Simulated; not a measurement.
# CH2Al (quartet): B2PLYP, PBE-QIDH, RPA-PBE over vertical spin and charge gaps, 6-31G, part 2 of 2

Gaussian basis; 6-31G, all electrons in the functionals, frozen cores in the correlation of double hybrids and RPA.

## (9) PBE-QIDH, charge 0, sextet

in.yaml reads:

```yaml
crystal:
  periodic: [false, false, false]
  atoms:
    - {symbol: Al, position_ang: [0.000000, 0.000000, 0.695038]}
    - {symbol: C, position_ang: [0.000000, 0.000000, -1.252764]}
    - {symbol: H, position_ang: [0.000000, 0.916303, -1.838714]}
    - {symbol: H, position_ang: [0.000000, -0.916304, -1.838714]}
basis:
  gaussian: {orbitals: 6-31G}
magnetization: {spin_polarized: true, initial_magnetization: 5}
hamiltonian: {xc: {name: PBE-QIDH}}
correlation: {electrons: outside_noble_gas}
```

Started as:

```bash
> dft run in.yaml --threads 1 --pin off --events-out ev --progress --plain --max-ram 2393MiB
```

Output (excerpt; [...] marks lines left out):

```text
Functional definition: PBE-QIDH
  name "PBE-QIDH"
  cite "Brémond, Sancho-García, Pérez-Jiménez & Adamo, J. Chem. Phys. 141, 031101 (2014) doi:10.1063/1.4890314"
  cite "Perdew, Burke & Ernzerhof, Phys. Rev. Lett. 77, 3865 (1996) doi:10.1103/PhysRevLett.77.3865"
[...]
329 factors; integrals over basis functions are off by at most 2.7e-4 eV
[...]
mean field -7646.16055814 eV, -280.9912177579 hartree, gradient 6.7e-7 eV, S^2 8.755793; 0 other end points of the search recorded, 0 dependent functions left out
6 core orbitals not correlated: weight in the atoms' cores, before any rotation towards them, 1.000 or more for the frozen orbitals, at most 0.000 for the correlated occupied ones
reference -7646.16056910 eV, -280.9912181607 hartree; 7, 2 occupied and 13, 18 virtual orbitals, 329 factors
second order -1.85208702 eV of doubles, -0.00000000 eV of singles
Total energy: -7646.77793144 eV, -281.0139058082 hartree
```

Wall time 0.69 s (1 thread of Arm Neoverse V2, shared host).

From the report: ⟨S²⟩ of the determinant 8.756 (pure sextet: 8.75).

From charge 0, quartet: +142.9 kcal/mol.

## (10) PBE-QIDH, charge 1, quintet

in.yaml: that of step 9 with these lines changed.

```diff
@@ -9,3 +9,4 @@
   gaussian: {orbitals: 6-31G}
-magnetization: {spin_polarized: true, initial_magnetization: 5}
+total_charge: 1
+magnetization: {spin_polarized: true, initial_magnetization: 4}
 hamiltonian: {xc: {name: PBE-QIDH}}
```

Same command.

Output (excerpt; [...] marks lines left out):

```text
Functional definition: PBE-QIDH
  name "PBE-QIDH"
  cite "Brémond, Sancho-García, Pérez-Jiménez & Adamo, J. Chem. Phys. 141, 031101 (2014) doi:10.1063/1.4890314"
  cite "Perdew, Burke & Ernzerhof, Phys. Rev. Lett. 77, 3865 (1996) doi:10.1103/PhysRevLett.77.3865"
[...]
329 factors; integrals over basis functions are off by at most 2.7e-4 eV
[...]
mean field -7640.40465241 eV, -280.7796921239 hartree, gradient 5.6e-6 eV, S^2 6.004263; 2 other end points of the search recorded, 0 dependent functions left out
6 core orbitals not correlated: weight in the atoms' cores, before any rotation towards them, 1.000 or more for the frozen orbitals, at most 0.000 for the correlated occupied ones
reference -7640.40466448 eV, -280.7796925672 hartree; 6, 2 occupied and 14, 18 virtual orbitals, 329 factors
second order -1.84677442 eV of doubles, -0.00000000 eV of singles
Total energy: -7641.02025595 eV, -280.8023151366 hartree
```

Wall time 0.81 s (1 thread of Arm Neoverse V2, shared host).

From the report: ⟨S²⟩ of the determinant 6.004 (pure quintet: 6.00).

From charge 0, quartet: +275.7 kcal/mol.

## (11) RPA-PBE, charge 0, quartet

in.yaml: that of step 10 with these lines changed.

```diff
@@ -9,5 +9,4 @@
   gaussian: {orbitals: 6-31G}
-total_charge: 1
-magnetization: {spin_polarized: true, initial_magnetization: 4}
-hamiltonian: {xc: {name: PBE-QIDH}}
-correlation: {electrons: outside_noble_gas}
+magnetization: {spin_polarized: true, initial_magnetization: 3}
+hamiltonian: {xc: {name: PBE}}
+correlation: {method: rpa, electrons: outside_noble_gas}
```

The command is unchanged.

Output (excerpt; [...] marks lines left out):

```text
Functional definition: PBE
  name "PBE"
  cite "Perdew, Burke & Ernzerhof, Phys. Rev. Lett. 77, 3865 (1996) doi:10.1103/PhysRevLett.77.3865"
  parent pbe
[...]
329 factors; integrals over basis functions are off by at most 2.7e-4 eV
[...]
mean field -7655.82820897 eV, -281.3464973729 hartree, gradient 1.7e-6 eV, S^2 3.752049; 6 other end points of the search recorded, 0 dependent functions left out
6 core orbitals not correlated: weight in the atoms' cores, before any rotation towards them, 1.000 or more for the frozen orbitals, at most 0.000 for the correlated occupied ones
reference -7640.47929900 eV, -280.7824353352 hartree; 6, 3 occupied and 14, 17 virtual orbitals, 329 factors
Total energy: -7645.34480551 eV, -280.9612394017 hartree
```

It took 2.1 s on 1 thread of Arm Neoverse V2, shared host.

From the report: ⟨S²⟩ of the determinant 3.752 (pure quartet: 3.75).

## (12) RPA-PBE, charge 0, doublet

in.yaml: that of step 11 with these lines changed.

```diff
@@ -9,3 +9,3 @@
   gaussian: {orbitals: 6-31G}
-magnetization: {spin_polarized: true, initial_magnetization: 3}
+magnetization: {spin_polarized: true, initial_magnetization: 1}
 hamiltonian: {xc: {name: PBE}}
```

The command is unchanged.

Output (excerpt; [...] marks lines left out):

```text
Functional definition: PBE
  name "PBE"
  cite "Perdew, Burke & Ernzerhof, Phys. Rev. Lett. 77, 3865 (1996) doi:10.1103/PhysRevLett.77.3865"
  parent pbe
[...]
329 factors; integrals over basis functions are off by at most 2.7e-4 eV
[...]
mean field -7657.65573844 eV, -281.4136578422 hartree, gradient 8.3e-7 eV, S^2 0.752660; 8 other end points of the search recorded, 0 dependent functions left out
6 core orbitals not correlated: weight in the atoms' cores, before any rotation towards them, 1.000 or more for the frozen orbitals, at most 0.000 for the correlated occupied ones
reference -7641.82673278 eV, -280.8319526136 hartree; 5, 4 occupied and 15, 16 virtual orbitals, 329 factors
Total energy: -7647.35783361 eV, -281.0352168199 hartree
```

It took 2.6 s on 1 thread of Arm Neoverse V2, shared host.

From the report: ⟨S²⟩ of the determinant 0.753 (pure doublet: 0.75).

From charge 0, quartet: -46.4 kcal/mol.

## (13) RPA-PBE, charge 0, sextet

in.yaml: that of step 12 with these lines changed.

```diff
@@ -9,3 +9,3 @@
   gaussian: {orbitals: 6-31G}
-magnetization: {spin_polarized: true, initial_magnetization: 1}
+magnetization: {spin_polarized: true, initial_magnetization: 5}
 hamiltonian: {xc: {name: PBE}}
```

Launched as before.

Output (excerpt; [...] marks lines left out):

```text
Functional definition: PBE
  name "PBE"
  cite "Perdew, Burke & Ernzerhof, Phys. Rev. Lett. 77, 3865 (1996) doi:10.1103/PhysRevLett.77.3865"
  parent pbe
[...]
329 factors; integrals over basis functions are off by at most 2.7e-4 eV
[...]
mean field -7649.18560877 eV, -281.1023863179 hartree, gradient 1.7e-6 eV, S^2 8.752842; 0 other end points of the search recorded, 0 dependent functions left out
6 core orbitals not correlated: weight in the atoms' cores, before any rotation towards them, 1.000 or more for the frozen orbitals, at most 0.000 for the correlated occupied ones
reference -7635.43722330 eV, -280.5971424710 hartree; 7, 2 occupied and 13, 18 virtual orbitals, 329 factors
Total energy: -7639.20214896 eV, -280.7355009369 hartree
```

Run time: 0.75 s. Hardware: 1 thread of Arm Neoverse V2, shared host.

From the report: ⟨S²⟩ of the determinant 8.753 (pure sextet: 8.75).

From charge 0, quartet: +141.7 kcal/mol.

## (14) RPA-PBE, charge 1, triplet

in.yaml: that of step 13 with these lines changed.

```diff
@@ -9,3 +9,4 @@
   gaussian: {orbitals: 6-31G}
-magnetization: {spin_polarized: true, initial_magnetization: 5}
+total_charge: 1
+magnetization: {spin_polarized: true, initial_magnetization: 2}
 hamiltonian: {xc: {name: PBE}}
```

Launched as before.

Output (excerpt; [...] marks lines left out):

```text
Functional definition: PBE
  name "PBE"
  cite "Perdew, Burke & Ernzerhof, Phys. Rev. Lett. 77, 3865 (1996) doi:10.1103/PhysRevLett.77.3865"
  parent pbe
[...]
329 factors; integrals over basis functions are off by at most 2.7e-4 eV
[...]
mean field -7649.93819543 eV, -281.1300433677 hartree, gradient 3.2e-6 eV, S^2 2.004404; 0 other end points of the search recorded, 0 dependent functions left out
6 core orbitals not correlated: weight in the atoms' cores, before any rotation towards them, 1.000 or more for the frozen orbitals, at most 0.000 for the correlated occupied ones
reference -7634.92147537 eV, -280.5781890844 hartree; 5, 3 occupied and 15, 17 virtual orbitals, 329 factors
Total energy: -7639.83921088 eV, -280.7589125308 hartree
```

It took 0.81 s on 1 thread of Arm Neoverse V2, shared host.

From the report: ⟨S²⟩ of the determinant 2.004 (pure triplet: 2.00).

From charge 0, quartet: +127.0 kcal/mol.

## (15) RPA-PBE, charge 1, quintet

in.yaml: that of step 14 with these lines changed.

```diff
@@ -10,3 +10,3 @@
 total_charge: 1
-magnetization: {spin_polarized: true, initial_magnetization: 2}
+magnetization: {spin_polarized: true, initial_magnetization: 4}
 hamiltonian: {xc: {name: PBE}}
```

Same command.

Output (excerpt; [...] marks lines left out):

```text
Functional definition: PBE
  name "PBE"
  cite "Perdew, Burke & Ernzerhof, Phys. Rev. Lett. 77, 3865 (1996) doi:10.1103/PhysRevLett.77.3865"
  parent pbe
[...]
329 factors; integrals over basis functions are off by at most 2.7e-4 eV
[...]
mean field -7643.50577309 eV, -280.8936562068 hartree, gradient 7.4e-7 eV, S^2 6.002158; 7 other end points of the search recorded, 0 dependent functions left out
6 core orbitals not correlated: weight in the atoms' cores, before any rotation towards them, 1.000 or more for the frozen orbitals, at most 0.000 for the correlated occupied ones
reference -7629.82676551 eV, -280.3909619503 hartree; 6, 2 occupied and 14, 18 virtual orbitals, 329 factors
Total energy: -7633.73943699 eV, -280.5347499748 hartree
```

Wall time 2.3 s (1 thread of Arm Neoverse V2, shared host).

From the report: ⟨S²⟩ of the determinant 6.002 (pure quintet: 6.00).

From charge 0, quartet: +267.6 kcal/mol.

## (16) The comparison

The yardstick is full CI for this spin, exact in this basis with these frozen cores. It comes from earlier runs at the same points. Energies in kcal/mol, counted from charge 0, quartet; blanks weren't run or aren't comparable.

| level | quartet to doublet | quartet to sextet | ionisation to the triplet cation | ionisation to the quintet cation |
| --- | --- | --- | --- | --- |
| FCI |  | 137.8 | 126.7 | 267.1 |
| B2PLYP | -45.2 | 150.9 | 130.0 | 277.7 |
| PBE-QIDH | -40.3 | 142.9 |  | 275.7 |
| RPA-PBE | -46.4 | 141.7 | 127.0 | 267.6 |

Largest miss and mean time a point (FCI took 61 s a point; shared hosts):

| level | largest miss (kcal/mol) | where | time a point |
| --- | --- | --- | --- |
| B2PLYP | +13.1 | quartet to sextet | 1.4 s |
| PBE-QIDH | +8.6 | ionisation to the quintet cation | 1.3 s |
| RPA-PBE | +3.8 | quartet to sextet | 1.7 s |

## (17) Results

This closing draws on all 2 parts.

| quantity | value |
| --- | --- |
| quartet to sextet, FCI | 137.8 kcal/mol |
| ionisation to the triplet cation, FCI | 126.7 kcal/mol |
| ionisation to the quintet cation, FCI | 267.1 kcal/mol |
| largest miss, B2PLYP | +13.1 kcal/mol (quartet to sextet) |
| largest miss, PBE-QIDH | +8.6 kcal/mol (ionisation to the quintet cation) |
| largest miss, RPA-PBE | +3.8 kcal/mol (quartet to sextet) |

Misses are known at 3 of 4 points at best, and only functionals with that many are ranked. Of the functionals, RPA-PBE keep the smallest largest miss at the points compared (at most 3.8 kcal/mol) and B2PLYP strays most (13.1 kcal/mol, at quartet to sextet). Functionals and the yardstick converge differently with the basis, so part of each miss in 6-31G is the basis.
